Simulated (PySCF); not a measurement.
# CH4S (SMILES CS) at r2SCAN/STO-3G

What is the vertical singlet–triplet gap of CH4S at r2SCAN/STO-3G? Input form: a Python script.

The results are computed with PySCF 2.14.0.

5 further runs of the same task are left out: 5 set aside as unsound or not needed.

## (1) The structure to begin with

CH4S: 6 atoms, total charge 0, spin state singlet. SMILES: `CS`. The shape is that of a GFN2-xTB optimisation.

Bond lengths: C1–S2 1.821 Å, C1–H3 1.086 Å, C1–H4 1.085 Å, C1–H5 1.086 Å, S2–H6 1.331 Å. Angles: C1–S2–H6 96.2°, S2–C1–H3 109.7°, S2–C1–H4 106.4°, S2–C1–H5 109.7°, H3–C1–H4 110.0°, H3–C1–H5 111.0°, H4–C1–H5 110.0°.

## (2) The energy at r2SCAN/STO-3G

Input file input.py:

```python
# CS
from pyscf import gto, dft

mol = gto.M(
    atom='''
C   -0.147600  -0.292240  -0.383640
S    0.566370   0.045410   1.257020
H   -1.177690   0.050770  -0.412920
H   -0.111630  -1.368700  -0.517730
H    0.446400   0.196670  -1.149940
H    0.424140   1.368100   1.207200
''',
    charge=0,
    verbose=4,
    basis='sto-3g',
    spin=0,
    max_memory=1860,
)

ks = dft.RKS(mol, xc='r2scan')
ks.grids.level = 5
ks.conv_tol = 1e-10
ks.kernel()
if not ks.converged:
    ks = ks.newton().run(ks.mo_coeff, ks.mo_occ)

e_final = ks.e_tot
print(f'total energy: {e_final:.8f} hartree')
```

Launch:

```console
$ OMP_NUM_THREADS=1 python input.py
```

The log of the run:

```text
PySCF version 2.14.0

[INPUT] num. atoms = 6
[INPUT] num. electrons = 26
[INPUT] charge = 0
[INPUT] spin (= nelec alpha-beta = 2S) = 0
[INPUT] symmetry False subgroup None
[INPUT] Mole.unit = angstrom
[INPUT] Symbol           X                Y                Z      unit          X                Y                Z       unit  Magmom
[INPUT]  1 C     -0.147600000000  -0.292240000000  -0.383640000000 AA   -0.278923575986  -0.552253562643  -0.724974530428 Bohr   0.0
[INPUT]  2 S      0.566370000000   0.045410000000   1.257020000000 AA    1.070284185170   0.085812463316   2.375423533101 Bohr   0.0
[INPUT]  3 H     -1.177690000000   0.050770000000  -0.412920000000 AA   -2.225511559639   0.095941395344  -0.780305711355 Bohr   0.0
[INPUT]  4 H     -0.111630000000  -1.368700000000  -0.517730000000 AA   -0.210950127285  -2.586468146692  -0.978367906471 Bohr   0.0
[INPUT]  5 H      0.446400000000   0.196670000000  -1.149940000000 AA    0.843573742006   0.371652436918  -2.173071659682 Bohr   0.0
[INPUT]  6 H      0.424140000000   1.368100000000   1.207200000000 AA    0.801508438473   2.585334311017   2.281277377575 Bohr   0.0

nuclear repulsion = 56.4144824804289
number of shells = 12
number of NR pGTOs = 54
number of NR cGTOs = 18
basis = sto-3g
ecp = {}

******** <class 'pyscf.dft.rks.RKS'> ********
method = RKS
initial guess = minao
damping factor = 0
level_shift factor = 0
DIIS = <class 'pyscf.scf.diis.CDIIS'>
diis_start_cycle = 1
diis_space = 8
diis_damp = 0
SCF conv_tol = 1e-10
SCF conv_tol_grad = None
SCF max_cycles = 50
direct_scf = True
direct_scf_tol = 1e-13
XC library pyscf.dft.libxc version 7.0.0
    S. Lehtola, C. Steigemann, M. J.T. Oliveira, and M. A.L. Marques.,  SoftwareX 7, 1–5 (2018)
XC functionals = r2scan
    J. W. Furness, A. D. Kaplan, J. Ning, J. P. Perdew, and J. Sun.,  J. Phys. Chem. Lett. 11, 8208-8215 (2020)
    J. W. Furness, A. D. Kaplan, J. Ning, J. P. Perdew, and J. Sun.,  J. Phys. Chem. Lett. 11, 9248-9248 (2020)
    J. W. Furness, A. D. Kaplan, J. Ning, J. P. Perdew, and J. Sun.,  J. Phys. Chem. Lett. 11, 8208-8215 (2020)
    J. W. Furness, A. D. Kaplan, J. Ning, J. P. Perdew, and J. Sun.,  J. Phys. Chem. Lett. 11, 9248-9248 (2020)
radial grids:
    Treutler-Ahlrichs [JCP 102, 346 (1995); DOI:10.1063/1.469408] (M4) radial grids

becke partition: Becke, JCP 88, 2547 (1988); DOI:10.1063/1.454033
pruning grids: <function nwchem_prune>
grids dens level: 5
symmetrized grids: False
atomic radii adjust function: <function treutler_atomic_radii_adjust>
small_rho_cutoff = 0
Set gradient conv threshold to 1e-05
Initial guess from minao.
tot grids = 180192
init E= -433.51769415484
  HOMO = -0.216769700081615  LUMO = 0.111930733067599  gap/eV = 8.94439
cycle= 1 E= -433.749346484981  delta_E= -0.232  |g|= 0.16  |ddm|=  2.8
  HOMO = -0.0430628980572206  LUMO = 0.243189634796643  gap/eV = 7.78933
cycle= 2 E= -433.755090171834  delta_E= -0.00574  |g|= 0.121  |ddm|= 0.608
  HOMO = -0.0778440144146103  LUMO = 0.219697982056582  gap/eV = 8.09653
cycle= 3 E= -433.761936900589  delta_E= -0.00685  |g|= 0.013  |ddm|= 0.264
  HOMO = -0.077814903780232  LUMO = 0.217800073519701  gap/eV = 8.04409
cycle= 4 E= -433.761987130317  delta_E= -5.02e-05  |g|= 0.00369  |ddm|= 0.0215
  HOMO = -0.0780323924991456  LUMO = 0.218091145183648  gap/eV = 8.05793
cycle= 5 E= -433.761991969201  delta_E= -4.84e-06  |g|= 0.00047  |ddm|= 0.00721
  HOMO = -0.0779522860289028  LUMO = 0.218089201147535  gap/eV = 8.05570
cycle= 6 E= -433.761992080265  delta_E= -1.11e-07  |g|= 2e-05  |ddm|= 0.00119
  HOMO = -0.0779602229292366  LUMO = 0.218082215817425  gap/eV = 8.05573
cycle= 7 E= -433.761992080493  delta_E= -2.28e-10  |g|= 5.39e-07  |ddm|= 5.59e-05
  HOMO = -0.0779600886345569  LUMO = 0.218082342751584  gap/eV = 8.05572
cycle= 8 E= -433.761992080493  delta_E= 3.41e-13  |g|= 5.73e-08  |ddm|= 1.41e-06
  HOMO = -0.0779601153876946  LUMO = 0.218082324108376  gap/eV = 8.05573
Extra cycle  E= -433.761992080493  delta_E=    0  |g|= 2.5e-08  |ddm|= 1.86e-07
converged SCF energy = -433.761992080493
total energy: -433.76199208 hartree
```

Run time: 3.9 s. Hardware: 1 thread of Arm Neoverse V1, shared host; peak memory 0.2 GiB.

## (3) The triplet

Input file run.py:

```python
from pyscf import gto, dft

molecule = gto.M(
    atom='''
C     -0.278924    -0.552254    -0.724975
S      1.070284     0.085812     2.375424
H     -2.225512     0.095941    -0.780306
H     -0.210950    -2.586468    -0.978368
H      0.843574     0.371652    -2.173072
H      0.801508     2.585334     2.281277
''',
    unit='bohr',
    basis='sto-3g',
    max_memory=1860,
    spin=2,
    verbose=4,
    charge=0,
)

mf = dft.UKS(molecule)
mf.xc = 'r2scan'
mf.grids.level = 5
mf.conv_tol = 1e-10
mf.kernel()
if not mf.converged:
    mf = mf.newton().run(mf.mo_coeff, mf.mo_occ)

e_final = mf.e_tot
print('E(%s) = %.9f' % ('R2SCAN', e_final))
```

Launch:

```console
$ OMP_NUM_THREADS=1 python run.py
```

The log of the run:

```text
PySCF version 2.14.0

[INPUT] num. atoms = 6
[INPUT] num. electrons = 26
[INPUT] charge = 0
[INPUT] spin (= nelec alpha-beta = 2S) = 2
[INPUT] symmetry False subgroup None
[INPUT] Mole.unit = bohr
[INPUT] Symbol           X                Y                Z      unit          X                Y                Z       unit  Magmom
[INPUT]  1 C     -0.147600224379  -0.292240231439  -0.383640248487 AA   -0.278924000000  -0.552254000000  -0.724975000000 Bohr   0.0
[INPUT]  2 S      0.566369902012   0.045409754823   1.257020247072 AA    1.070284000000   0.085812000000   2.375424000000 Bohr   0.0
[INPUT]  3 H     -1.177690233029   0.050769790793  -0.412920152744 AA   -2.225512000000   0.095941000000  -0.780306000000 Bohr   0.0
[INPUT]  4 H     -0.111629932644  -1.368699922374  -0.517730049493 AA   -0.210950000000  -2.586468000000  -0.978368000000 Bohr   0.0
[INPUT]  5 H      0.446400136525   0.196669768793  -1.149940180088 AA    0.843574000000   0.371652000000  -2.173072000000 Bohr   0.0
[INPUT]  6 H      0.424139767970   1.368099835417   1.207199800196 AA    0.801508000000   2.585334000000   2.281277000000 Bohr   0.0

nuclear repulsion = 56.4144736569349
number of shells = 12
number of NR pGTOs = 54
number of NR cGTOs = 18
basis = sto-3g
ecp = {}

******** <class 'pyscf.dft.uks.UKS'> ********
method = UKS
initial guess = minao
damping factor = 0
level_shift factor = 0
DIIS = <class 'pyscf.scf.diis.CDIIS'>
diis_start_cycle = 1
diis_space = 8
diis_damp = 0
SCF conv_tol = 1e-10
SCF conv_tol_grad = None
SCF max_cycles = 50
direct_scf = True
direct_scf_tol = 1e-13
number electrons alpha = 14  beta = 12
XC library pyscf.dft.libxc version 7.0.0
    S. Lehtola, C. Steigemann, M. J.T. Oliveira, and M. A.L. Marques.,  SoftwareX 7, 1–5 (2018)
XC functionals = r2scan
    J. W. Furness, A. D. Kaplan, J. Ning, J. P. Perdew, and J. Sun.,  J. Phys. Chem. Lett. 11, 8208-8215 (2020)
    J. W. Furness, A. D. Kaplan, J. Ning, J. P. Perdew, and J. Sun.,  J. Phys. Chem. Lett. 11, 9248-9248 (2020)
    J. W. Furness, A. D. Kaplan, J. Ning, J. P. Perdew, and J. Sun.,  J. Phys. Chem. Lett. 11, 8208-8215 (2020)
    J. W. Furness, A. D. Kaplan, J. Ning, J. P. Perdew, and J. Sun.,  J. Phys. Chem. Lett. 11, 9248-9248 (2020)
radial grids:
    Treutler-Ahlrichs [JCP 102, 346 (1995); DOI:10.1063/1.469408] (M4) radial grids

becke partition: Becke, JCP 88, 2547 (1988); DOI:10.1063/1.454033
pruning grids: <function nwchem_prune>
grids dens level: 5
symmetrized grids: False
atomic radii adjust function: <function treutler_atomic_radii_adjust>
small_rho_cutoff = 0
Set gradient conv threshold to 1e-05
tot grids = 180192
init E= -433.517693749864
[... the frontier-level lines of each cycle are left out ...]


cycle= 1 E= -433.455955023952  delta_E= 0.0617  |g|= 0.201  |ddm|= 2.57


cycle= 2 E= -433.327048067121  delta_E= 0.129  |g|= 0.407  |ddm|= 2.72


cycle= 3 E= -433.482235983277  delta_E= -0.155  |g|= 0.0606  |ddm|= 2.54


cycle= 4 E= -433.486465465357  delta_E= -0.00423  |g|= 0.00962  |ddm|= 0.483


cycle= 5 E= -433.486636157075  delta_E= -0.000171  |g|= 0.00528  |ddm|= 0.133


cycle= 6 E= -433.486661374479  delta_E= -2.52e-05  |g|= 0.00162  |ddm|= 0.0118


cycle= 7 E= -433.486663766198  delta_E= -2.39e-06  |g|= 0.000621  |ddm|= 0.00327


cycle= 8 E= -433.486664168254  delta_E= -4.02e-07  |g|= 0.00011  |ddm|= 0.00187


cycle= 9 E= -433.486664180523  delta_E= -1.23e-08  |g|= 1.14e-05  |ddm|= 0.000271


cycle= 10 E= -433.486664180666  delta_E= -1.43e-10  |g|= 5.07e-06  |ddm|= 3.13e-05


cycle= 11 E= -433.486664180689  delta_E= -2.24e-11  |g|= 1.99e-06  |ddm|= 9.39e-06


Extra cycle  E= -433.486664180674  delta_E= 1.5e-11  |g|= 4.32e-06  |ddm|= 3.56e-05
converged SCF energy = -433.486664180674  <S^2> = 2.0028472  2S+1 = 3.0018976
E(R2SCAN) = -433.486664181
```

Wall time 7.5 s (1 thread of Arm Neoverse V1, shared host); peak memory 0.21 GiB.

## (4) What came out

Level: r2SCAN/STO-3G.

```
                                        quantity          value
                           singlet: total energy  -433.76199 Eh
                          singlet: dipole moment         1.01 D
                            singlet: HOMO energy       -2.12 eV
                            singlet: LUMO energy        5.93 eV
                          singlet: HOMO–LUMO gap        8.06 eV
                           triplet: total energy  -433.48666 Eh
                          triplet: dipole moment         0.87 D
                                   triplet: ⟨S²⟩          2.003
vertical energy of the triplet above the singlet       7.492 eV
```

In words: At this shape the triplet lies 7.49 eV (173 kcal/mol) above the singlet. In a minimal basis such a difference can be off by several eV, whatever the method.
